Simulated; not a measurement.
# HO (quartet): one geometry, many settings

What do other methods and options give for HO (quartet) at this geometry, and how long do they take?

The runs use an electronic-structure code, Gaussian basis; the settings change from run to run.

19 further runs of the same task are left out: 5 that didn't finish, 14 set aside as unsound or not needed. Runs told in other sessions of the task aren't counted.

## (1) The geometry

The geometry is a PBE0/def2-TZVPD stationary point (not a proven minimum) of the parent state, kept for this charge and spin.

2 atoms, charge 0, spin multiplicity 4.

Atoms are counted from 1 here; the program's logs count them from 0.

Bond lengths: O1–H2 1.006 Å.

Coordinates:

```xyz
2

O     0.0000    0.0000    0.0000
H     0.0000    0.0000    1.0060
```

## (2) CCSD on UHF/def2-SVP

The input, in.yaml:

```yaml
crystal:
  periodic: [false, false, false]
  atoms:
    - {symbol: O, position_ang: [0.000000, 0.000000, 0.000000]}
    - {symbol: H, position_ang: [0.000000, 0.000000, 1.006000]}
basis:
  gaussian: {orbitals: def2-SVP}
magnetization: {spin_polarized: true, initial_magnetization: 3}
hamiltonian: {pseudopotentials: {relativity: none}}
correlation: {method: ccsd, electrons: valence}
output: {forces: true}
```

The run is started by

```
$ dft run in.yaml --threads 1 --pin off --events-out ev --progress --plain --max-ram 2393MiB
```

What it wrote (excerpt; [...] marks lines left out):

```text
Functional definition: HF
  name "HF"
  cite "Fock, Z. Phys. 61, 126 (1930) doi:10.1007/BF01340294"
  parent pbe
[...]
183 factors; integrals over basis functions are off by at most 1.4e-3 eV
[...]
mean field -2043.19428233 eV, -75.0860049489 hartree, gradient 1.2e-6 eV, S^2 3.758221; 1 other end points of the search recorded, 0 dependent functions left out
determinant -2043.19428233 eV, -75.0860049489 hartree, with singles and doubles -2046.67643542 eV, -75.2139717146 hartree
determinant -2039.98208874 eV, -74.9679590117 hartree, with singles and doubles -2043.44852996 eV, -75.0953483769 hartree
1 core orbitals not correlated: weight in the atoms' cores, before any rotation towards them, 1.000 or more for the frozen orbitals, at most 0.000 for the correlated occupied ones
reference -2043.19428233 eV, -75.0860049489 hartree; 5, 2 occupied and 13, 16 virtual orbitals, 183 factors
second order -3.00753862 eV of doubles, -0.00000000 eV of singles
cycle   1  -3.48217833 eV  change   -2.5e-5 eV  update   5.5e-5
[...]
cycle   5  -3.48220444 eV  change   -1.7e-6 eV  update   3.6e-7
[...]
Total energy: -2046.67648677 eV, -75.2139736017 hartree
Atom 0 at     0.000000     0.000000     0.000000 Å, force    -0.000000    -0.000000    -9.437763 eV/Å
Atom 1 at     0.000000     0.000000     1.006000 Å, force    -0.000000    -0.000000     9.437763 eV/Å
Dipole moment:     0.000000    -0.000000    -0.574191 e Å
```

Wall time 0.33 s (1 thread of Intel Xeon at 2.80GHz, shared host).

From the report: ⟨S²⟩ of the determinant 3.758 (pure quartet: 3.75); correlation -3.4822 eV; T1 0.007; largest double amplitude 0.04.

## (3) CCSDT/6-31++G**

The input, in.yaml:

```yaml
crystal:
  periodic: [false, false, false]
  atoms:
    - {symbol: O, position_ang: [0.000000, 0.000000, 0.000000]}
    - {symbol: H, position_ang: [0.000000, 0.000000, 1.006000]}
basis:
  gaussian: {orbitals: "6-31++G**"}
magnetization: {spin_polarized: true, initial_magnetization: 3}
hamiltonian: {xc: {name: B3LYP}, pseudopotentials: {relativity: scalar}}
correlation: {method: ccsdt, electrons: all}
accuracy: high
```

Same command.

What it wrote (excerpt; [...] marks lines left out):

```text
Functional definition: B3LYP
  name "B3LYP"
  cite "Stephens, Devlin, Chabalowski & Frisch, J. Phys. Chem. 98, 11623 (1994) doi:10.1021/j100096a001"
  cite "Becke, Phys. Rev. A 38, 3098 (1988) doi:10.1103/PhysRevA.38.3098"
  cite "Lee, Yang & Parr, Phys. Rev. B 37, 785 (1988) doi:10.1103/PhysRevB.37.785"
  cite "Vosko, Wilk & Nusair, Can. J. Phys. 58, 1200 (1980) doi:10.1139/p80-159"
[...]
374 factors; integrals over basis functions are off by at most 3.3e-9 eV
[...]
mean field -2054.99805385 eV, -75.5197855512 hartree, gradient 4.3e-8 eV, S^2 3.752713; 0 other end points of the search recorded, 0 dependent functions left out
reference -2046.76000319 eV, -75.2170427734 hartree; 6, 3 occupied and 19, 22 virtual orbitals, 374 factors
second order -3.07438667 eV of doubles, -0.11019640 eV of singles
cycle   1  -3.50296965 eV  change   -3.2e-1 eV  update   3.6e-2
[...]
cycle  22  -3.66691924 eV  change  -3.2e-10 eV  update  7.0e-10
Total energy: -2050.42692243 eV, -75.3517995700 hartree
Relativity: scalar
```

Run time: 2.6 s. Hardware: 1 thread of Intel Xeon at 2.80GHz, shared host.

From the report: ⟨S²⟩ of the determinant 3.753 (pure quartet: 3.75); correlation -3.6669 eV; T1 0.011; largest double amplitude 0.03. The orbitals are Kohn-Sham ones, so correlation energy and T1 don't compare with those on Hartree-Fock orbitals.

## (4) CCSD on UHF/x2c-TZVPPall

The input, in.yaml:

```yaml
crystal:
  periodic: [false, false, false]
  atoms:
    - {symbol: O, position_ang: [0.000000, 0.000000, 0.000000]}
    - {symbol: H, position_ang: [0.000000, 0.000000, 1.006000]}
basis:
  gaussian: {orbitals: x2c-TZVPPall}
magnetization: {spin_polarized: true, initial_magnetization: 3}
correlation: {method: ccsd, electrons: valence, diis_vectors: 1}
output: {forces: true}
```

Launched as before.

What it wrote (excerpt; [...] marks lines left out):

```text
Functional definition: HF
  name "HF"
  cite "Fock, Z. Phys. 61, 126 (1930) doi:10.1007/BF01340294"
  parent pbe
[...]
282 factors; integrals over basis functions are off by at most 6.4e-4 eV
[...]
mean field -2047.56908442 eV, -75.2467759603 hartree, gradient 2.7e-6 eV, S^2 3.758911; 1 other end points of the search recorded, 0 dependent functions left out
determinant -2047.56908442 eV, -75.2467759603 hartree, with singles and doubles -2052.17042984 eV, -75.4158722854 hartree
determinant -2044.33888244 eV, -75.1280682271 hartree, with singles and doubles -2048.95868765 eV, -75.2978429372 hartree
1 core orbitals not correlated: weight in the atoms' cores, before any rotation towards them, 1.000 or more for the frozen orbitals, at most 0.000 for the correlated occupied ones
reference -2047.56908442 eV, -75.2467759603 hartree; 5, 2 occupied and 39, 42 virtual orbitals, 282 factors
second order -4.10190402 eV of doubles, -0.00000000 eV of singles
cycle   1  -4.58574661 eV  change   -5.9e-1 eV  update   1.6e-2
[...]
cycle  11  -4.60596873 eV  change    3.4e-8 eV  update   8.0e-7
[...]
Total energy: -2052.17505315 eV, -75.4160421891 hartree
Relativity: scalar
Atom 0 at     0.000000     0.000000     0.000000 Å, force     0.000000     0.000000    -8.033326 eV/Å
Atom 1 at     0.000000     0.000000     1.006000 Å, force    -0.000000     0.000000     8.033326 eV/Å
Dipole moment:     0.000000     0.000000    -0.604955 e Å
```

It took 2 s on 1 thread of Intel Xeon at 2.80GHz, shared host.

From the report: ⟨S²⟩ of the determinant 3.759 (pure quartet: 3.75); correlation -4.6060 eV; T1 0.010; largest double amplitude 0.03.

## (5) CISD/pcseg-2

The input, in.yaml:

```yaml
crystal:
  periodic: [false, false, false]
  atoms:
    - {symbol: O, position_ang: [0.000000, 0.000000, 0.000000]}
    - {symbol: H, position_ang: [0.000000, 0.000000, 1.006000]}
basis:
  gaussian: {orbitals: pcseg-2}
magnetization: {spin_polarized: false, initial_magnetization: 3}
correlation: {active_space: {ras: {orbitals: [2, 3, 38], electrons: 7, max_holes: 2, max_particles: 2}, fixed_orbitals: true}}
scf: {lower_state_search: off}
```

Same command.

What it wrote:

```text
Functional definition: HF
  name "HF"
  cite "Fock, Z. Phys. 61, 126 (1930) doi:10.1007/BF01340294"
  parent pbe
  exchange = exact_x
  correlation = 0
these checks for a lower state are left out or cut short: stability, starts, cluster_reference, orbital_swaps, neighbouring_geometries, increment
260 factors; integrals over basis functions are off by at most 8.0e-4 eV
mean field evaluation 1: about -2044.3934 eV, gradient 2.0e1 eV
mean field evaluation 2: about -2044.4005 eV, gradient 2.0e1 eV
mean field evaluation 4: about -2045.9769 eV, gradient 1.4e0 eV
mean field evaluation 8: about -2045.9843 eV, gradient 1.4e-3 eV
mean field -2045.98430122 eV, -75.1885362519 hartree, gradient 2.4e-6 eV, S^2 3.750000; 0 other end points of the search recorded, 0 dependent functions left out
reference -2045.98430122 eV, -75.1885362519 hartree; 6, 3 occupied and 38, 41 virtual orbitals, 260 factors
state -2050.61454641 eV, -75.3586946241 hartree
Total energy: -2050.61454641 eV, -75.3586946241 hartree
Checks for a lower state left out: stability, starts, cluster_reference, orbital_swaps, neighbouring_geometries, increment
```

Wall time 2.3 s (1 thread of Intel Xeon at 2.80GHz, shared host).

From the report: 21,040 determinants.

## (6) NEVPT2(5,9)/6-31G*

The input, in.yaml:

```yaml
crystal:
  periodic: [false, false, false]
  atoms:
    - {symbol: O, position_ang: [0.000000, 0.000000, 0.000000]}
    - {symbol: H, position_ang: [0.000000, 0.000000, 1.006000]}
basis:
  gaussian: {orbitals: "6-31G*", fitting: {mean_field: def2-universal-jkfit}, point_charges: [{charge: 1.00, position_ang: [3.423, -0.294, -0.556]}]}
magnetization: {spin_polarized: false, initial_magnetization: 3}
hamiltonian: {pseudopotentials: {relativity: scalar}}
correlation: {method: sc_nevpt2, electrons: outside_noble_gas, active_space: {window: {electrons: 5, orbitals: 9}}}
output: {forces: true}
```

Launched as before.

What it wrote (excerpt; [...] marks lines left out):

```text
Functional definition: HF
  name "HF"
  cite "Fock, Z. Phys. 61, 126 (1930) doi:10.1007/BF01340294"
  parent pbe
[...]
95 factors; integrals over basis functions are off by at most 2.9e-2 eV
[...]
mean field -2045.41892965 eV, -75.1677592298 hartree, gradient 3.0e-6 eV, S^2 3.750000; 0 other end points of the search recorded, 0 dependent functions left out
reference -2045.41892965 eV, -75.1677592298 hartree; 6, 3 occupied and 11, 14 virtual orbitals, 95 factors
state -2046.57265112 eV, -75.2101577120 hartree
state -2046.57265112 eV, -75.2101577120 hartree; corrected -2048.39362729 eV, -75.2770773520 hartree
state -2046.56399057 eV, -75.2098394427 hartree
state -2046.56399057 eV, -75.2098394427 hartree; corrected -2048.39433702 eV, -75.2771034339 hartree
state -2046.56399057 eV, -75.2098394427 hartree; corrected -2048.39433702 eV, -75.2771034339 hartree
[...]
WARN: the results are in doubt because another end's mean lies 0.009 eV lower, and its corrected mean 0.001 eV higher
Total energy: -2048.39433702 eV, -75.2771034339 hartree
Relativity: scalar
Atom 0 at     0.000000     0.000000     0.000000 Å, force    -0.469153     0.040295   -11.512032 eV/Å
Atom 1 at     0.000000     0.000000     1.006000 Å, force     0.318675    -0.027371    11.442818 eV/Å
Dipole moment:    -0.033259     0.002857    -0.503885 e Å
In doubt: another end's mean lies 0.009 eV lower, and its corrected mean 0.001 eV higher
```

Wall time 12 s (1 thread of Intel Xeon at 2.80GHz, shared host).

From the report: 1,134 determinants; active occupations 1.98, 1.00, 1.00, 1.00, 0.01, 0.00, 0.00, 0.00, 0.00. The program marks this result as in doubt; its last lines say why.

## (7) All runs side by side

 † marks a result that the program doubts.

```
                                                       level         correlated  functions  energy (eV)    time
                                        CCSD on UHF/def2-SVP            valence         19   -2046.6765  0.33 s
         CCSDT/6-31++G** (on B3LYP orbitals, relativity set)                all         25   -2050.4269   2.6 s
                                    CCSD on UHF/x2c-TZVPPall            valence         45   -2052.1751     2 s
                                                CISD/pcseg-2  outside noble gas         44   -2050.6145   2.3 s
NEVPT2(5,9)/6-31G* (beside a point charge, relativity set) †  outside noble gas         17   -2048.3943    12 s
```

## (8) What came out

```
quantity                                                               value
    runs                                                                   5
quickest                                        CCSD on UHF/def2-SVP, 0.33 s
 slowest  NEVPT2(5,9)/6-31G* (beside a point charge, relativity set) †, 12 s
```

What this shows: Total energies in different bases, with other cores or another treatment of relativity can't be set against each other. NEVPT2(5,9)/6-31G* (beside a point charge, relativity set) † took 35 times as long as CCSD on UHF/def2-SVP; the jobs differ in more than the method.
